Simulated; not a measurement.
# AlH₄ (doublet): the correlation ladder at distance Al1–H5 = 1.965 Å, 6-31G, part 2 of 2

Gaussian basis; 6-31G, core rule «outside noble gas», up to 5 orbitals frozen. The steps go on from the part before.

**10. CCSDTQ on UHF**

Input file in.yaml:

```yaml
crystal:
  periodic: [false, false, false]
  atoms:
    - {symbol: Al, position_ang: [-0.065869, 0.010536, -0.132268]}
    - {symbol: H, position_ang: [0.442720, 0.012191, 1.986272]}
    - {symbol: H, position_ang: [-0.323068, 0.001483, 1.956889]}
    - {symbol: H, position_ang: [0.727299, 1.393699, -0.188297]}
    - {symbol: H, position_ang: [0.916308, -1.689417, -0.214196]}
basis:
  gaussian: {orbitals: 6-31G}
magnetization: {spin_polarized: true, initial_magnetization: 1}
correlation: {method: ccsdtq, electrons: outside_noble_gas}
```

Launch:

```bash
> dft run in.yaml --threads 1 --pin off --events-out ev --progress --plain --max-ram 2393MiB
```

Output:

```text
Functional definition: HF
  name "HF"
  cite "Fock, Z. Phys. 61, 126 (1930) doi:10.1007/BF01340294"
  parent pbe
  exchange = exact_x
  correlation = 0
466 factors; integrals over basis functions are off by at most 8.5e-8 eV
mean field evaluation 1: about -6641.1815 eV, gradient 6.8e0 eV
mean field evaluation 2: about -6641.1829 eV, gradient 6.8e0 eV
mean field evaluation 4: about -6641.9316 eV, gradient 7.0e-1 eV
mean field evaluation 8: about -6641.9511 eV, gradient 9.3e-3 eV
mean field evaluation 16: about -6641.9431 eV, gradient 2.6e-1 eV
mean field evaluation 32: about -6638.7990 eV, gradient 1.2e-4 eV
mean field -6641.95109402 eV, -244.0872006290 hartree, gradient 1.9e-6 eV, S^2 0.753218; 1 other end points of the search recorded, 0 dependent functions left out
determinant -6641.95109402 eV, -244.0872006290 hartree, with singles and doubles -6644.00839076 eV, -244.1628048897 hartree
determinant -6638.79897052 eV, -243.9713622270 hartree, with singles and doubles -6640.97554851 eV, -244.0513499928 hartree
5 core orbitals not correlated: weight in the atoms' cores, before any rotation towards them, 1.000 or more for the frozen orbitals, at most 0.000 for the correlated occupied ones
reference -6641.95109402 eV, -244.0872006290 hartree; 4, 3 occupied and 12, 13 virtual orbitals, 466 factors
second order -1.39589430 eV of doubles, -0.00000000 eV of singles
cycle   1  -1.80675534 eV  change   -4.1e-1 eV  update   6.2e-2
cycle   2  -2.07798403 eV  change   -2.7e-1 eV  update   3.1e-2
cycle   3  -2.09024840 eV  change   -1.2e-2 eV  update   8.4e-3
cycle   4  -2.09370852 eV  change   -3.5e-3 eV  update   2.7e-3
cycle   5  -2.09365872 eV  change    5.0e-5 eV  update   1.1e-3
cycle   6  -2.09363505 eV  change    2.4e-5 eV  update   4.7e-4
cycle   7  -2.09388189 eV  change   -2.5e-4 eV  update   1.8e-4
cycle   8  -2.09386411 eV  change    1.8e-5 eV  update   9.1e-5
cycle   9  -2.09378797 eV  change    7.6e-5 eV  update   4.3e-5
cycle  10  -2.09381697 eV  change   -2.9e-5 eV  update   1.8e-5
cycle  11  -2.09381938 eV  change   -2.4e-6 eV  update   8.8e-6
cycle  12  -2.09382122 eV  change   -1.8e-6 eV  update   4.3e-6
cycle  13  -2.09381633 eV  change    4.9e-6 eV  update   1.9e-6
cycle  14  -2.09381608 eV  change    2.5e-7 eV  update   7.9e-7
Total energy: -6644.04491009 eV, -244.1641469505 hartree
```

Run time: 6.5 s. Hardware: 1 thread of Arm Neoverse V2, shared host.

From the report: ⟨S²⟩ of the determinant 0.753 (pure doublet: 0.75); correlation -2.0938 eV; T1 0.016; largest double amplitude 0.06.

**11. CASSCF and MRCISD+Q, 3 electrons in 3 orbitals**

in.yaml: that of step 10 with these lines changed.

```diff
@@ -10,3 +10,3 @@
   gaussian: {orbitals: 6-31G}
-magnetization: {spin_polarized: true, initial_magnetization: 1}
-correlation: {method: ccsdtq, electrons: outside_noble_gas}
+magnetization: {spin_polarized: false, initial_magnetization: 1}
+correlation: {method: fic_mrcisd_q, electrons: outside_noble_gas, active_space: {window: {electrons: 3, orbitals: 3}}}
```

The command is unchanged.

Output:

```text
Functional definition: HF
  name "HF"
  cite "Fock, Z. Phys. 61, 126 (1930) doi:10.1007/BF01340294"
  parent pbe
  exchange = exact_x
  correlation = 0
266 factors; integrals over basis functions are off by at most 1.1e-3 eV
mean field evaluation 1: about -6641.1983 eV, gradient 8.7e0 eV
mean field evaluation 2: about -6641.1994 eV, gradient 8.7e0 eV
mean field evaluation 4: about -6641.9308 eV, gradient 4.4e-1 eV
mean field evaluation 8: about -6641.9356 eV, gradient 4.7e-4 eV
mean field -6641.93555438 eV, -244.0866295577 hartree, gradient 3.7e-6 eV, S^2 0.750000; 0 other end points of the search recorded, 0 dependent functions left out
reference -6641.93555438 eV, -244.0866295577 hartree; 9, 8 occupied and 12, 13 virtual orbitals, 266 factors
state -6642.48573311 eV, -244.1068482534 hartree
contracted CI cycle   1: correlation 0.00000000 eV, 0.0000000000 hartree, residual 8.21e0 eV
contracted CI cycle   2: correlation -1.44675685 eV, -0.0531673336 hartree, residual 1.34e0 eV
contracted CI cycle   3: correlation -1.49738205 eV, -0.0550277755 hartree, residual 3.67e-1 eV
contracted CI cycle   4: correlation -1.50120272 eV, -0.0551681825 hartree, residual 1.21e-1 eV
contracted CI cycle   5: correlation -1.50161497 eV, -0.0551833322 hartree, residual 4.81e-2 eV
contracted CI cycle   6: correlation -1.50167176 eV, -0.0551854194 hartree, residual 1.98e-2 eV
contracted CI cycle   7: correlation -1.50168109 eV, -0.0551857623 hartree, residual 6.92e-3 eV
contracted CI cycle   8: correlation -1.50168231 eV, -0.0551858070 hartree, residual 2.28e-3 eV
contracted CI cycle   9: correlation -1.50168243 eV, -0.0551858116 hartree, residual 8.18e-4 eV
state -6642.48573311 eV, -244.1068482534 hartree; corrected -6644.05367291 eV, -244.1644689780 hartree
state -6642.46701722 eV, -244.1061604569 hartree
contracted CI cycle   1: correlation 0.00000000 eV, 0.0000000000 hartree, residual 7.42e0 eV
contracted CI cycle   2: correlation -1.40987649 eV, -0.0518120055 hartree, residual 1.56e0 eV
contracted CI cycle   3: correlation -1.48983867 eV, -0.0547505614 hartree, residual 4.84e-1 eV
contracted CI cycle   4: correlation -1.49622655 eV, -0.0549853116 hartree, residual 1.55e-1 eV
contracted CI cycle   5: correlation -1.49693213 eV, -0.0550112413 hartree, residual 5.97e-2 eV
contracted CI cycle   6: correlation -1.49703330 eV, -0.0550149589 hartree, residual 2.86e-2 eV
contracted CI cycle   7: correlation -1.49705318 eV, -0.0550156898 hartree, residual 1.28e-2 eV
contracted CI cycle   8: correlation -1.49705728 eV, -0.0550158402 hartree, residual 5.22e-3 eV
contracted CI cycle   9: correlation -1.49705795 eV, -0.0550158649 hartree, residual 2.16e-3 eV
contracted CI cycle  10: correlation -1.49705808 eV, -0.0550158696 hartree, residual 8.95e-4 eV
state -6642.46701722 eV, -244.1061604569 hartree; corrected -6644.04865252 eV, -244.1642844823 hartree
state -6642.48573311 eV, -244.1068482534 hartree; corrected -6644.05367291 eV, -244.1644689780 hartree
Total energy: -6644.05367291 eV, -244.1644689780 hartree
```

Run time: 0.3 s. Hardware: 1 thread of Arm Neoverse V2, shared host.

From the report: 9 determinants; active occupations 1.95, 1.00, 0.05.

**12. CASSCF and NEVPT2, 3 electrons in 3 orbitals**

in.yaml: that of step 11 with these lines changed.

```diff
@@ -11,2 +11,2 @@
 magnetization: {spin_polarized: false, initial_magnetization: 1}
-correlation: {method: fic_mrcisd_q, electrons: outside_noble_gas, active_space: {window: {electrons: 3, orbitals: 3}}}
+correlation: {method: sc_nevpt2, electrons: outside_noble_gas, active_space: {window: {electrons: 3, orbitals: 3}}}
```

Same command.

Output:

```text
Functional definition: HF
  name "HF"
  cite "Fock, Z. Phys. 61, 126 (1930) doi:10.1007/BF01340294"
  parent pbe
  exchange = exact_x
  correlation = 0
266 factors; integrals over basis functions are off by at most 1.1e-3 eV
mean field evaluation 1: about -6641.1983 eV, gradient 8.7e0 eV
mean field evaluation 2: about -6641.1994 eV, gradient 8.7e0 eV
mean field evaluation 4: about -6641.9308 eV, gradient 4.4e-1 eV
mean field evaluation 8: about -6641.9356 eV, gradient 4.7e-4 eV
mean field -6641.93555438 eV, -244.0866295577 hartree, gradient 3.7e-6 eV, S^2 0.750000; 0 other end points of the search recorded, 0 dependent functions left out
reference -6641.93555438 eV, -244.0866295577 hartree; 9, 8 occupied and 12, 13 virtual orbitals, 266 factors
state -6642.48573311 eV, -244.1068482534 hartree
state -6642.48573311 eV, -244.1068482534 hartree; corrected -6643.53552471 eV, -244.1454273829 hartree
state -6642.46701722 eV, -244.1061604569 hartree
state -6642.46701722 eV, -244.1061604569 hartree; corrected -6643.46158394 eV, -244.1427101099 hartree
state -6642.48573311 eV, -244.1068482534 hartree; corrected -6643.53552471 eV, -244.1454273829 hartree
Total energy: -6643.53552471 eV, -244.1454273829 hartree
```

Wall time 0.18 s (1 thread of Arm Neoverse V2, shared host).

From the report: 9 determinants; active occupations 1.95, 1.00, 0.05.

**13. CASSCF and MRCISD+Q, 7 electrons in 8 orbitals**

in.yaml: that of step 12 with these lines changed.

```diff
@@ -11,2 +11,2 @@
 magnetization: {spin_polarized: false, initial_magnetization: 1}
-correlation: {method: sc_nevpt2, electrons: outside_noble_gas, active_space: {window: {electrons: 3, orbitals: 3}}}
+correlation: {method: fic_mrcisd_q, electrons: outside_noble_gas, active_space: {window: {electrons: 7, orbitals: 8}, shells: [{species: Al, l: s, shell: 3}, {species: Al, l: p, shell: 3}, {species: H, l: s, shell: 1}]}}
```

Same command.

Output:

```text
Functional definition: HF
  name "HF"
  cite "Fock, Z. Phys. 61, 126 (1930) doi:10.1007/BF01340294"
  parent pbe
  exchange = exact_x
  correlation = 0
466 factors; integrals over basis functions are off by at most 8.5e-8 eV
mean field evaluation 1: about -6641.1981 eV, gradient 8.7e0 eV
mean field evaluation 2: about -6641.1993 eV, gradient 8.7e0 eV
mean field evaluation 4: about -6641.9310 eV, gradient 4.4e-1 eV
mean field evaluation 8: about -6641.9356 eV, gradient 4.8e-4 eV
mean field -6641.93562060 eV, -244.0866319915 hartree, gradient 4.5e-6 eV, S^2 0.750000; 0 other end points of the search recorded, 0 dependent functions left out
reference -6641.93562060 eV, -244.0866319915 hartree; 9, 8 occupied and 12, 13 virtual orbitals, 466 factors
state -6643.59224570 eV, -244.1475118410 hartree
contracted CI cycle   1: correlation 0.00000000 eV, 0.0000000000 hartree, residual 4.34e0 eV
contracted CI cycle   2: correlation -0.41249966 eV, -0.0151590828 hartree, residual 1.09e0 eV
contracted CI cycle   3: correlation -0.43594199 eV, -0.0160205728 hartree, residual 2.73e-1 eV
contracted CI cycle   4: correlation -0.43732932 eV, -0.0160715560 hartree, residual 7.64e-2 eV
contracted CI cycle   5: correlation -0.43743799 eV, -0.0160755497 hartree, residual 1.83e-2 eV
contracted CI cycle   6: correlation -0.43744492 eV, -0.0160758041 hartree, residual 5.09e-3 eV
contracted CI cycle   7: correlation -0.43744546 eV, -0.0160758240 hartree, residual 1.32e-3 eV
contracted CI cycle   8: correlation -0.43744549 eV, -0.0160758253 hartree, residual 3.92e-4 eV
state -6643.59224570 eV, -244.1475118410 hartree; corrected -6644.03522273 eV, -244.1637909466 hartree
Total energy: -6644.03522273 eV, -244.1637909466 hartree
Checks for a lower state left out: starts, orbital_swaps
```

It took 2.2 s on 1 thread of Arm Neoverse V2, shared host; peak memory 0.25 GiB.

From the report: 3,920 determinants; active occupations 1.98, 1.97, 1.94, 1.00, 0.05, 0.03, 0.02, 0.01.

**14. CASSCF and NEVPT2, 7 electrons in 8 orbitals**

in.yaml: that of step 13 with these lines changed.

```diff
@@ -11,2 +11,2 @@
 magnetization: {spin_polarized: false, initial_magnetization: 1}
-correlation: {method: fic_mrcisd_q, electrons: outside_noble_gas, active_space: {window: {electrons: 7, orbitals: 8}, shells: [{species: Al, l: s, shell: 3}, {species: Al, l: p, shell: 3}, {species: H, l: s, shell: 1}]}}
+correlation: {method: sc_nevpt2, electrons: outside_noble_gas, active_space: {window: {electrons: 7, orbitals: 8}, shells: [{species: Al, l: s, shell: 3}, {species: Al, l: p, shell: 3}, {species: H, l: s, shell: 1}]}}
```

The command is unchanged.

Output:

```text
Functional definition: HF
  name "HF"
  cite "Fock, Z. Phys. 61, 126 (1930) doi:10.1007/BF01340294"
  parent pbe
  exchange = exact_x
  correlation = 0
466 factors; integrals over basis functions are off by at most 8.5e-8 eV
mean field evaluation 1: about -6641.1981 eV, gradient 8.7e0 eV
mean field evaluation 2: about -6641.1993 eV, gradient 8.7e0 eV
mean field evaluation 4: about -6641.9310 eV, gradient 4.4e-1 eV
mean field evaluation 8: about -6641.9356 eV, gradient 4.8e-4 eV
mean field -6641.93562060 eV, -244.0866319915 hartree, gradient 4.5e-6 eV, S^2 0.750000; 0 other end points of the search recorded, 0 dependent functions left out
reference -6641.93562060 eV, -244.0866319915 hartree; 9, 8 occupied and 12, 13 virtual orbitals, 466 factors
state -6643.59224570 eV, -244.1475118410 hartree
state -6643.59224570 eV, -244.1475118410 hartree; corrected -6643.89579300 eV, -244.1586669984 hartree
Total energy: -6643.89579300 eV, -244.1586669984 hartree
Checks for a lower state left out: starts, orbital_swaps
```

It took 1.5 s on 1 thread of Arm Neoverse V2, shared host.

From the report: 3,920 determinants; active occupations 1.98, 1.97, 1.94, 1.00, 0.05, 0.03, 0.02, 0.01.

**15. Full CI**

in.yaml: that of step 14 with these lines changed.

```diff
@@ -11,2 +11,2 @@
 magnetization: {spin_polarized: false, initial_magnetization: 1}
-correlation: {method: sc_nevpt2, electrons: outside_noble_gas, active_space: {window: {electrons: 7, orbitals: 8}, shells: [{species: Al, l: s, shell: 3}, {species: Al, l: p, shell: 3}, {species: H, l: s, shell: 1}]}}
+correlation: {method: fci, electrons: outside_noble_gas}
```

Same command.

Output:

```text
Functional definition: HF
  name "HF"
  cite "Fock, Z. Phys. 61, 126 (1930) doi:10.1007/BF01340294"
  parent pbe
  exchange = exact_x
  correlation = 0
466 factors; integrals over basis functions are off by at most 8.5e-8 eV
mean field evaluation 1: about -6641.1981 eV, gradient 8.7e0 eV
mean field evaluation 2: about -6641.1993 eV, gradient 8.7e0 eV
mean field evaluation 4: about -6641.9310 eV, gradient 4.4e-1 eV
mean field evaluation 8: about -6641.9356 eV, gradient 4.8e-4 eV
mean field -6641.93562060 eV, -244.0866319915 hartree, gradient 4.5e-6 eV, S^2 0.750000; 0 other end points of the search recorded, 0 dependent functions left out
mean field evaluation 16: about -6641.9471 eV, gradient 2.7e-1 eV
5 core orbitals not correlated: weight in the atoms' cores, before any rotation towards them, 1.000 or more for the frozen orbitals, at most 0.000 for the correlated occupied ones
reference -6641.93562060 eV, -244.0866319915 hartree; 4, 3 occupied and 12, 13 virtual orbitals, 466 factors
state -6644.04479264 eV, -244.1641426341 hartree
Total energy: -6644.04479264 eV, -244.1641426341 hartree
```

Run time: 3.6 s. Hardware: 1 thread of Arm Neoverse V2, shared host.

From the report: 1,019,200 determinants, symmetry A.

**16. Natural occupations**

Natural occupations of the FCI state about the gap (report; correlated orbitals 1 to 10): 1.971, 1.962, 1.937, 0.996, 0.053, 0.026, 0.023, 0.013, 0.005, 0.004. The count of effectively unpaired electrons, Σ n²(2 − n)², is 1.04; a single determinant of this spin has 1.

**17. All levels against the top one**

The yardstick is full CI for this spin, exact in this basis with these frozen cores. Rows without a time come out of other runs: HF, MP2 and CCSD of CCSD(T), CCSDT of CCSDT(Q), CASSCF and MRCISD of the multireference runs.

Differences are taken before rounding.

```
          method  energy from the lowest RHF (meV)  from FCI (meV)    time
             RHF                               0.0         +2109.2        
             UHF                             -15.5         +2093.8        
            RMP2                           -1408.9          +700.3        
            UMP2                           -1411.3          +697.9        
            CISD                           -1995.7          +113.5  0.18 s
           RCCSD                           -2072.4           +36.8        
           UCCSD                           -2072.9           +36.4        
        RCCSD(T)                           -2096.0           +13.3  0.24 s
        UCCSD(T)                           -2096.1           +13.2  0.24 s
         BCCD(T)                           -2096.1           +13.2  0.27 s
          RCCSDT                           -2108.5            +0.7        
          UCCSDT                           -2108.6            +0.6        
       RCCSDT(Q)                           -2109.0            +0.2  0.69 s
       UCCSDT(Q)                           -2109.1            +0.1  0.66 s
         RCCSDTQ                           -2109.2             0.0     7 s
         UCCSDTQ                           -2109.4            -0.1   6.5 s
     CASSCF pair                            -550.2         +1559.1        
     NEVPT2 pair                           -1600.0          +509.3  0.18 s
     MRCISD pair                           -2051.9           +57.4        
   MRCISD+Q pair                           -2118.1            -8.9   0.3 s
  CASSCF valence                           -1656.7          +452.5        
  NEVPT2 valence                           -1960.2          +149.0   1.5 s
  MRCISD valence                           -2094.1           +15.1        
MRCISD+Q valence                           -2099.7            +9.6   2.2 s
             FCI                           -2109.2               0   3.6 s
```

Among the levels timed on like hardware and quicker than the yardstick, those that no quicker one beats, quickest first: CISD (0.18 s, +113.5 meV); UCCSD(T) (0.24 s, +13.2 meV); MRCISD+Q pair (0.3 s, -8.9 meV); UCCSDT(Q) (0.66 s, +0.1 meV). Runs this short are mostly start-up, so their order is noise.

**18. What came out**

The summary covers parts 1 to 2.

| quantity | value |
| --- | --- |
| FCI below the RHF energy | -2.1092 eV |
| RMP2 from FCI | +700.3 meV |
| UMP2 from FCI | +697.9 meV |
| RCCSD from FCI | +36.8 meV |
| RCCSD(T) from FCI | +13.3 meV |
| UCCSD(T) from FCI | +13.2 meV |
| RCCSDT(Q) from FCI | +0.2 meV |
| UCCSDT(Q) from FCI | +0.1 meV |
| NEVPT2 pair from FCI | +509.3 meV |
| MRCISD+Q pair from FCI | -8.9 meV |
| NEVPT2 valence from FCI | +149.0 meV |
| levels within 1 kcal/mol (43 meV) | RCCSD, UCCSD, RCCSD(T), UCCSD(T), BCCD(T), RCCSDT, UCCSDT, RCCSDT(Q), UCCSDT(Q), RCCSDTQ, UCCSDTQ, MRCISD+Q pair, MRCISD valence, MRCISD+Q valence |
| T1 diagnostic | 0.017 |
| effectively unpaired electrons | 1.04 |

In words: RCCSD(T) lands +13.3 meV from the yardstick (0.6 % of the correlation energy). MRCISD+Q pair falls below full CI: the +Q correction isn't variational, and the cores differ from full CI's. One determinant dominates. Of the multireference levels listed MRCISD+Q pair comes nearest in total energy (-8.9 meV), which doesn't show that its space is the better one. These misses are within one basis, not against nature; the frozen cores of restricted and unrestricted runs differ, which can shift their rows.
